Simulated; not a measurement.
System: zinc-blende CuCl. Method: r²SCANh (plane waves, PAW).

Settings: plane-wave cutoff 520 eV, 8×8×8 k mesh, Fermi–Dirac smearing 0.01 eV, no spin polarisation, scalar-relativistic PAW data made under PBE.

Results at a series of volumes:

| V (Å³/atom) | E − E_lowest (meV/atom) |
|---|---|
| 18.583 | 6.65 |
| 18.932 | 2.15 |
| 19.348 | 0.00 |
| 19.903 | 1.92 |
| 20.388 | 7.44 |

Task: Estimate the bulk modulus and its pressure derivative from these points.

Result: V0 = 19.418 Å³/atom, B0 = 54.6 GPa, B′ = 5.1 (fit to the energies at full precision).

Measured, for comparison: bulk modulus 38.1 GPa (temperature not stated, no zero-point or thermal correction; as tabulated in Gopakumar et al. (2017), arXiv:1612.07068); equilibrium volume per atom 19.79 Å³/atom (low temperature, extrapolated to low temperature; as tabulated in arXiv:1206.3780). Computed (rounded) less measured: bulk modulus +43 %, equilibrium volume per atom -1.9 %.

The computed numbers hold no vibrational or temperature effects.
